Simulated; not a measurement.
# AlBH₂ (singlet): one geometry, many settings

Aim: run AlBH₂ (singlet) at one geometry under a spread of methods and options, and see what each costs and gives.

Program: an electronic-structure code, Gaussian basis. Level of theory: the settings change from run to run. These are calculated values, not measurements.

9 further runs of the same task are left out: 2 that didn't finish, 7 set aside as unsound or not needed.

**1. What is computed**

The geometry is a PBE0/def2-TZVP stationary point (not a proven minimum).

4 atoms, charge 0, spin multiplicity 1.

Atoms are counted from 1 here; the program's logs count them from 0.

Bond lengths: B1–Al2 2.320 Å, Al2–H3 1.598 Å, Al2–H4 1.598 Å. Angles: B1–Al2–H3 121.2°, B1–Al2–H4 121.2°, H3–Al2–H4 117.7°.

**2. CCSDT on RHF/STO-3G**

The input, in.yaml:

```yaml
crystal:
  periodic: [false, false, false]
  atoms:
    - {symbol: B, position_ang: [0.000000, 0.000000, 1.731547]}
    - {symbol: Al, position_ang: [0.000000, 0.000000, -0.588094]}
    - {symbol: H, position_ang: [0.000000, -1.367107, -1.414802]}
    - {symbol: H, position_ang: [0.000000, 1.367107, -1.414802]}
basis:
  gaussian: {orbitals: STO-3G, fitting: {mean_field: def2-universal-jkfit}}
magnetization: {spin_polarized: false}
hamiltonian: {pseudopotentials: {relativity: none}}
correlation: {method: ccsdt, electrons: outside_noble_gas, diis_vectors: 1}
```

The run is started by

```console
$ dft run in.yaml --threads 1 --pin off --events-out ev --progress --plain --max-ram 2393MiB
```

What it wrote:

```text
Functional definition: HF
  name "HF"
  cite "Fock, Z. Phys. 61, 126 (1930) doi:10.1007/BF01340294"
  parent pbe
  exchange = exact_x
  correlation = 0
239 factors; integrals over basis functions are off by at most 7.0e-3 eV
mean field evaluation 1: about -7190.5394 eV, gradient 1.4e1 eV
mean field evaluation 2: about -7191.9860 eV, gradient 3.5e0 eV
mean field evaluation 4: about -7192.0831 eV, gradient 5.0e-2 eV
mean field evaluation 8: about -7191.9861 eV, gradient 3.5e0 eV
mean field -7192.08313874 eV, -264.3041803797 hartree, gradient 5.9e-7 eV, S^2 0.000000; 0 other end points of the search recorded, 0 dependent functions left out; unrestricted orbitals would lower it
mean field evaluation 16: about -7192.4650 eV, gradient 3.4e-1 eV
6 core orbitals not correlated: weight in the atoms' cores, before any rotation towards them, 0.999 or more for the frozen orbitals, at most 0.000 for the correlated occupied ones
reference -7192.08313874 eV, -264.3041803797 hartree; 4, 4 occupied and 6, 6 virtual orbitals, 239 factors
second order -1.60179967 eV of doubles, -0.00000000 eV of singles
cycle   1  -2.21322671 eV  change   -6.1e-1 eV  update   8.9e-2
cycle   2  -2.75162161 eV  change   -5.4e-1 eV  update   4.6e-2
cycle   3  -2.77083422 eV  change   -1.9e-2 eV  update   9.2e-3
cycle   4  -2.77216355 eV  change   -1.3e-3 eV  update   4.6e-3
cycle   5  -2.76996600 eV  change    2.2e-3 eV  update   2.8e-3
cycle   6  -2.76982455 eV  change    1.4e-4 eV  update   2.0e-3
cycle   7  -2.76986572 eV  change   -4.1e-5 eV  update   1.4e-3
cycle   8  -2.77031840 eV  change   -4.5e-4 eV  update   1.1e-3
cycle   9  -2.77058543 eV  change   -2.7e-4 eV  update   7.8e-4
cycle  10  -2.77075266 eV  change   -1.7e-4 eV  update   5.9e-4
cycle  11  -2.77087992 eV  change   -1.3e-4 eV  update   4.5e-4
cycle  12  -2.77105029 eV  change   -1.7e-4 eV  update   3.6e-4
cycle  13  -2.77113198 eV  change   -8.2e-5 eV  update   2.7e-4
cycle  14  -2.77117059 eV  change   -3.9e-5 eV  update   2.0e-4
cycle  15  -2.77119731 eV  change   -2.7e-5 eV  update   1.6e-4
cycle  16  -2.77123666 eV  change   -3.9e-5 eV  update   1.3e-4
cycle  17  -2.77126332 eV  change   -2.7e-5 eV  update   9.9e-5
cycle  18  -2.77127644 eV  change   -1.3e-5 eV  update   7.4e-5
cycle  19  -2.77128332 eV  change   -6.9e-6 eV  update   5.8e-5
cycle  20  -2.77129372 eV  change   -1.0e-5 eV  update   4.6e-5
cycle  21  -2.77130292 eV  change   -9.2e-6 eV  update   3.7e-5
cycle  22  -2.77130806 eV  change   -5.1e-6 eV  update   2.7e-5
cycle  23  -2.77130997 eV  change   -1.9e-6 eV  update   2.1e-5
cycle  24  -2.77131299 eV  change   -3.0e-6 eV  update   1.7e-5
cycle  25  -2.77131591 eV  change   -2.9e-6 eV  update   1.4e-5
cycle  26  -2.77131823 eV  change   -2.3e-6 eV  update   1.0e-5
cycle  27  -2.77131880 eV  change   -5.7e-7 eV  update   7.9e-6
cycle  28  -2.77131979 eV  change   -9.9e-7 eV  update   6.2e-6
cycle  29  -2.77132085 eV  change   -1.1e-6 eV  update   5.0e-6
cycle  30  -2.77132187 eV  change   -1.0e-6 eV  update   3.9e-6
cycle  31  -2.77132205 eV  change   -1.8e-7 eV  update   2.9e-6
cycle  32  -2.77132238 eV  change   -3.3e-7 eV  update   2.3e-6
cycle  33  -2.77132268 eV  change   -3.0e-7 eV  update   1.9e-6
cycle  34  -2.77132308 eV  change   -4.0e-7 eV  update   1.5e-6
cycle  35  -2.77132318 eV  change   -9.8e-8 eV  update   1.1e-6
cycle  36  -2.77132325 eV  change   -7.8e-8 eV  update   8.6e-7
Total energy: -7194.85446200 eV, -264.4060246308 hartree
```

Wall time 0.36 s (1 thread of Arm Neoverse N1, shared host).

From the report: correlation -2.7713 eV; T1 0.012; largest double amplitude 0.11.

**3. HF/def2-SVP**

The input, in.yaml:

```yaml
crystal:
  periodic: [false, false, false]
  atoms:
    - {symbol: B, position_ang: [0.000000, 0.000000, 1.731547]}
    - {symbol: Al, position_ang: [0.000000, 0.000000, -0.588094]}
    - {symbol: H, position_ang: [0.000000, -1.367107, -1.414802]}
    - {symbol: H, position_ang: [0.000000, 1.367107, -1.414802]}
basis:
  gaussian: {orbitals: def2-SVP, fitting: {mean_field: def2-universal-jkfit}}
magnetization: {spin_polarized: false}
hamiltonian: {xc: hf}
scf: {lower_state_search: light}
output: {orbitals: {seedname: orbitals}}
```

The command is unchanged.

What it wrote:

```text
Functional definition: HF
  name "HF"
  cite "Fock, Z. Phys. 61, 126 (1930) doi:10.1007/BF01340294"
  parent pbe
  exchange = exact_x
  correlation = 0
239 factors; integrals over basis functions are off by at most 4.1e-1 eV
mean field evaluation 1: about -7277.6809 eV, gradient 1.1e1 eV
mean field evaluation 2: about -7278.5427 eV, gradient 3.6e0 eV
mean field evaluation 4: about -7278.6721 eV, gradient 2.5e-1 eV
mean field evaluation 8: about -7276.1332 eV, gradient 3.0e0 eV
mean field evaluation 16: about -7266.0240 eV, gradient 1.2e1 eV
mean field -7278.67301222 eV, -267.4862995374 hartree, gradient 1.3e-5 eV, S^2 0.000000; 0 other end points of the search recorded, 0 dependent functions left out
reference -7278.67301222 eV, -267.4862995374 hartree; 10, 10 occupied and 32, 32 virtual orbitals, 239 factors
Total energy: -7278.67301222 eV, -267.4862995374 hartree
```

It took 0.24 s on 1 thread of Arm Neoverse N1, shared host.

**4. BCCD on RHF/def2-SVP**

Changes to in.yaml since step 3:

```diff
@@ -8,6 +8,4 @@
 basis:
-  gaussian: {orbitals: def2-SVP, fitting: {mean_field: def2-universal-jkfit}}
+  gaussian: {orbitals: def2-SVP}
 magnetization: {spin_polarized: false}
-hamiltonian: {xc: hf}
-scf: {lower_state_search: light}
-output: {orbitals: {seedname: orbitals}}
+correlation: {method: bccd, electrons: valence}
```

Same command.

What it wrote:

```text
Functional definition: HF
  name "HF"
  cite "Fock, Z. Phys. 61, 126 (1930) doi:10.1007/BF01340294"
  parent pbe
  exchange = exact_x
  correlation = 0
406 factors; integrals over basis functions are off by at most 1.3e-3 eV
mean field evaluation 1: about -7277.6777 eV, gradient 1.1e1 eV
mean field evaluation 2: about -7277.6795 eV, gradient 1.1e1 eV
mean field evaluation 4: about -7278.6577 eV, gradient 1.1e0 eV
mean field evaluation 8: about -7278.6722 eV, gradient 1.5e-3 eV
mean field evaluation 16: about -7272.1373 eV, gradient 2.0e1 eV
mean field evaluation 32: about -7276.2746 eV, gradient 2.2e-4 eV
mean field evaluation 64: about -7276.2767 eV, gradient 8.4e-2 eV
mean field evaluation 96: about -7276.2745 eV, gradient 7.8e-2 eV
mean field evaluation 128: about -7275.2926 eV, gradient 2.8e0 eV
mean field -7278.67216527 eV, -267.4862684124 hartree, gradient 8.9e-6 eV, S^2 0.000000; 6 other end points of the search recorded, 0 dependent functions left out; unrestricted orbitals would lower it
determinant -7278.67216527 eV, -267.4862684124 hartree, with singles and doubles -7282.95108147 eV, -267.6435156826 hartree
determinant -7276.27458505 eV, -267.3981589644 hartree, with singles and doubles -7280.78577856 eV, -267.5639422684 hartree
determinant -7275.37817806 eV, -267.3652166151 hartree, with singles and doubles -7279.45039823 eV, -267.5148679461 hartree
6 core orbitals not correlated: weight in the atoms' cores, before any rotation towards them, 1.000 or more for the frozen orbitals, at most 0.000 for the correlated occupied ones
reference -7278.67216527 eV, -267.4862684124 hartree; 4, 4 occupied and 32, 32 virtual orbitals, 406 factors
second order -3.11890472 eV of doubles, -0.00000000 eV of singles
cycle   1  -4.27822709 eV  change    6.9e-4 eV  update   4.0e-3
cycle   2  -4.27691919 eV  change    1.3e-3 eV  update   2.0e-3
cycle   3  -4.27664815 eV  change    2.7e-4 eV  update   1.4e-3
cycle   4  -4.27704951 eV  change   -4.0e-4 eV  update   8.1e-4
cycle   5  -4.27776787 eV  change   -7.2e-4 eV  update   3.6e-4
cycle   6  -4.27810357 eV  change   -3.4e-4 eV  update   1.5e-4
cycle   7  -4.27823850 eV  change   -1.3e-4 eV  update   7.3e-5
cycle   8  -4.27826358 eV  change   -2.5e-5 eV  update   4.0e-5
cycle   9  -4.27823176 eV  change    3.2e-5 eV  update   2.2e-5
cycle  10  -4.27820934 eV  change    2.2e-5 eV  update   8.8e-6
cycle  11  -4.27820550 eV  change    3.8e-6 eV  update   2.7e-6
Total energy: -7282.95037077 eV, -267.6434895648 hartree
```

Run time: 1.5 s. Hardware: 1 thread of Arm Neoverse N1, shared host.

From the report: correlation -4.2782 eV; largest double amplitude 0.10.

**5. HF/def2-SVP**

Changes to in.yaml since step 4:

```diff
@@ -9,3 +9,5 @@
   gaussian: {orbitals: def2-SVP}
-magnetization: {spin_polarized: false}
-correlation: {method: bccd, electrons: valence}
+magnetization: {spin_polarized: true, initial_magnetization: 0}
+hamiltonian: {xc: hf, pseudopotentials: {relativity: scalar}}
+accuracy: high
+output: {orbitals: {seedname: orbitals}}
```

Launched as before.

What it wrote:

```text
Functional definition: HF
  name "HF"
  cite "Fock, Z. Phys. 61, 126 (1930) doi:10.1007/BF01340294"
  parent pbe
  exchange = exact_x
  correlation = 0
836 factors; integrals over basis functions are off by at most 3.7e-9 eV
mean field evaluation 1: about -7288.6206 eV, gradient 7.5e0 eV
mean field evaluation 2: about -7288.6377 eV, gradient 7.5e0 eV
mean field evaluation 4: about -7289.6205 eV, gradient 7.5e-1 eV
mean field evaluation 8: about -7289.6352 eV, gradient 1.8e-1 eV
mean field evaluation 16: about -7289.7874 eV, gradient 1.0e0 eV
mean field evaluation 32: about -7290.0488 eV, gradient 1.0e0 eV
mean field evaluation 64: about -7290.1675 eV, gradient 1.8e-1 eV
mean field evaluation 96: about -7289.8067 eV, gradient 7.7e-1 eV
mean field evaluation 128: about -7290.1212 eV, gradient 8.4e-1 eV
mean field evaluation 160: about -7289.5923 eV, gradient 7.4e-1 eV
mean field -7290.18819379 eV, -267.9094746546 hartree, gradient 2.0e-8 eV, S^2 0.848029; 8 other end points of the search recorded, 0 dependent functions left out
reference -7290.18819379 eV, -267.9094746546 hartree; 10, 10 occupied and 32, 32 virtual orbitals, 836 factors
Total energy: -7290.18819379 eV, -267.9094746546 hartree
Relativity: scalar
```

Wall time 2.6 s (1 thread of Arm Neoverse N1, shared host).

From the report: ⟨S²⟩ of the determinant 0.848 (pure singlet: 0.00). The determinant is far from a pure spin state, so its energy mixes those of several spin states (harmless only where they are near-degenerate, as at dissociation).

**6. BCCD(T) on RHF/def2-mTZVP**

The input, in.yaml:

```yaml
crystal:
  periodic: [false, false, false]
  atoms:
    - {symbol: B, position_ang: [0.000000, 0.000000, 1.731547]}
    - {symbol: Al, position_ang: [0.000000, 0.000000, -0.588094]}
    - {symbol: H, position_ang: [0.000000, -1.367107, -1.414802]}
    - {symbol: H, position_ang: [0.000000, 1.367107, -1.414802]}
basis:
  gaussian: {orbitals: def2-mTZVP}
magnetization: {spin_polarized: false}
hamiltonian: {pseudopotentials: {relativity: scalar}}
correlation: {method: bccd_t, electrons: valence}
```

Launched as before.

What it wrote:

```text
Functional definition: HF
  name "HF"
  cite "Fock, Z. Phys. 61, 126 (1930) doi:10.1007/BF01340294"
  parent pbe
  exchange = exact_x
  correlation = 0
438 factors; integrals over basis functions are off by at most 6.9e-4 eV
mean field evaluation 1: about -7291.4826 eV, gradient 1.1e1 eV
mean field evaluation 2: about -7291.4820 eV, gradient 1.1e1 eV
mean field evaluation 4: about -7292.5015 eV, gradient 1.1e0 eV
mean field evaluation 8: about -7292.5179 eV, gradient 1.7e-3 eV
mean field evaluation 16: about -7292.5179 eV, gradient 7.7e-2 eV
mean field evaluation 32: about -7289.9954 eV, gradient 1.8e-1 eV
mean field evaluation 64: about -7286.7833 eV, gradient 2.3e1 eV
mean field evaluation 96: about -7289.0803 eV, gradient 5.8e-2 eV
mean field evaluation 128: about -7289.0803 eV, gradient 4.8e-4 eV
mean field -7292.51794929 eV, -267.9950915904 hartree, gradient 3.9e-6 eV, S^2 0.000000; 6 other end points of the search recorded, 0 dependent functions left out; unrestricted orbitals would lower it
determinant -7292.51794929 eV, -267.9950915904 hartree, with singles and doubles -7296.19736476 eV, -268.1303076147 hartree
determinant -7289.99563161 eV, -267.9023981250 hartree, with singles and doubles -7293.93527318 eV, -268.0471772824 hartree
determinant -7289.08029338 eV, -267.8687600655 hartree, with singles and doubles -7292.57252159 eV, -267.9970970851 hartree
6 core orbitals not correlated: weight in the atoms' cores, before any rotation towards them, 1.000 or more for the frozen orbitals, at most 0.000 for the correlated occupied ones
reference -7292.51794929 eV, -267.9950915904 hartree; 4, 4 occupied and 37, 37 virtual orbitals, 438 factors
second order -2.62839517 eV of doubles, -0.00000000 eV of singles
cycle   1  -3.62333131 eV  change   -7.9e-2 eV  update   2.3e-2
cycle   2  -3.63221548 eV  change   -8.9e-3 eV  update   6.4e-3
cycle   3  -3.63692515 eV  change   -4.7e-3 eV  update   2.7e-3
cycle   4  -3.63913201 eV  change   -2.2e-3 eV  update   1.2e-3
cycle   5  -3.63975803 eV  change   -6.3e-4 eV  update   6.7e-4
cycle   6  -3.64007641 eV  change   -3.2e-4 eV  update   4.0e-4
cycle   7  -3.64027892 eV  change   -2.0e-4 eV  update   2.0e-4
cycle   8  -3.64032274 eV  change   -4.4e-5 eV  update   9.5e-5
cycle   9  -3.64029106 eV  change    3.2e-5 eV  update   4.4e-5
cycle  10  -3.64026896 eV  change    2.2e-5 eV  update   2.0e-5
cycle  11  -3.64026713 eV  change    1.8e-6 eV  update   1.0e-5
cycle  12  -3.64027083 eV  change   -3.7e-6 eV  update   4.9e-6
perturbative correction -0.10236572 eV, -0.0037618708 hartree
Total energy: -7296.26058585 eV, -268.1326309468 hartree
Relativity: scalar
```

Run time: 2.1 s. Hardware: 1 thread of Arm Neoverse N1, shared host.

From the report: correlation -3.7426 eV; largest double amplitude 0.08.

[end of part 1 of 2]
